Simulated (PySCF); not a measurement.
# SiH3Cl (chlorosilane) at r2SCAN/aug-cc-pVDZ

Aim: the energy change on altering one bond length of SiH3Cl (chlorosilane) at r2SCAN/aug-cc-pVDZ, from 2 runs. The job is set up through a Python script.

The results are computed with PySCF 2.14.0.

3 further runs of the same task are left out: 3 set aside as unsound or not needed. Runs told in other sessions of the task aren't counted.

**The experiment to reproduce.**

From NIST CCCBDB, for the gas: dipole moment 1.31 D.

The runs below are set against these values where they give the same quantity.

### 1 The structure to begin with

SiH3Cl: 5 atoms, total charge 0, spin state singlet. As SMILES, `[SiH3]Cl`. The coordinates come from a PBE0-D4/def2-TZVP relaxation.

Bond lengths: Si1–Cl2 2.054 Å, Si1–H3 1.481 Å, Si1–H4 1.481 Å, Si1–H5 1.481 Å. Angles: Cl2–Si1–H3 108.5°, Cl2–Si1–H4 108.5°, Cl2–Si1–H5 108.5°, H3–Si1–H4 110.4°, H3–Si1–H5 110.4°, H4–Si1–H5 110.4°.

### 2 A single-point energy at r2SCAN/aug-cc-pVDZ

File run.py:

```python
# [SiH3]Cl
from pyscf import gto, dft

mol = gto.M(
    atom='''
Si    -0.112000     0.018600    -0.030900
Cl     1.838300    -0.513500     0.329900
H     -0.950900    -0.488300     1.079100
H     -0.534700    -0.585700    -1.314900
H     -0.190800     1.495400    -0.104700
''',
    verbose=3,
    charge=0,
    basis='aug-cc-pvdz',
    max_memory=1860,
)

calc0 = dft.RKS(mol)
calc0.xc = 'r2scan'
calc0.grids.level = 5
calc0.conv_tol = 1e-10
calc0.kernel()
if not calc0.converged:
    calc0 = calc0.newton().run(calc0.mo_coeff, calc0.mo_occ)

energy = calc0.e_tot
print('E = %.10f Eh' % energy)
```

The run is started by

```bash
OMP_NUM_THREADS=1 python run.py
```

The program printed:

```text
converged SCF energy = -751.472129710978
E = -751.4721297110 Eh
```

It took 16 s on 1 thread of Arm Neoverse V2, shared host; peak memory 0.42 GiB.

### 3 The distorted shape at the same level

File job.py:

```python
from pyscf import gto, dft

mol = gto.Mole()
mol.atom = '''
Si    -0.017442    -1.753530     0.057658
Cl     1.932858    -2.285630     0.418458
H     -0.856342    -2.260430     1.167658
H     -0.440142    -2.357830    -1.226342
H     -0.190800     1.495400    -0.104700
'''
mol.max_memory = 1860
mol.verbose = 3
mol.spin = 0
mol.charge = 0
mol.basis = 'aug-cc-pvdz'
mol.build()

myscf = dft.RKS(mol)
myscf.xc = 'r2scan'
myscf.conv_tol = 1e-10
myscf.grids.level = 5
myscf.kernel()
if not myscf.converged:
    myscf = myscf.newton().run(myscf.mo_coeff, myscf.mo_occ)

energy = myscf.e_tot
print('E = %.10f Eh' % energy)
```

The run is started by

```bash
OMP_NUM_THREADS=1 python job.py
```

The program printed:

```text
converged SCF energy = -751.314050350149
E = -751.3140503501 Eh
```

Run time: 22 s. Hardware: 1 thread of Arm Neoverse V2, shared host; peak memory 0.41 GiB.

### 4 Outcome

Level: r2SCAN/aug-cc-pVDZ.

| quantity | value |
| --- | --- |
| first shape: total energy | -751.47213 Eh |
| first shape: dipole moment | 1.35 D |
| first shape: HOMO energy | -8.01 eV |
| first shape: LUMO energy | -0.70 eV |
| first shape: HOMO–LUMO gap | 7.31 eV |
| distorted shape: total energy | -751.31405 Eh |
| distorted shape: dipole moment | 2.36 D |
| distorted shape: HOMO energy | -6.13 eV |
| distorted shape: LUMO energy | -4.66 eV |
| distorted shape: HOMO–LUMO gap | 1.47 eV |
| energy change with the Si1–H5 bond stretched from 1.481 to 3.258 Å | 4.302 eV |

**Reading.** One bond (distorted shape) is far stretched, which a spin-restricted single reference describes badly; a broken-symmetry solution may lie lower. With the Si1–H5 bond stretched from 1.481 to 3.258 Å the energy rises by 4.30 eV (99 kcal/mol). The first shape isn't relaxed at this level, so the change isn't measured from a minimum. A restricted reference can't describe the breaking bond well at this length. Mulliken charges (first shape) run from -0.41 on Cl2 to +0.10 on Si1; in a basis this large or diffuse they mean little. The measured dipole moment is 1.31 D (NIST CCCBDB); the computed value is 0.04 D (2.9 %) too high. Mulliken charges (distorted shape) run from -0.33 on Cl2 to +0.21 on Si1; in a basis this large or diffuse they mean little.
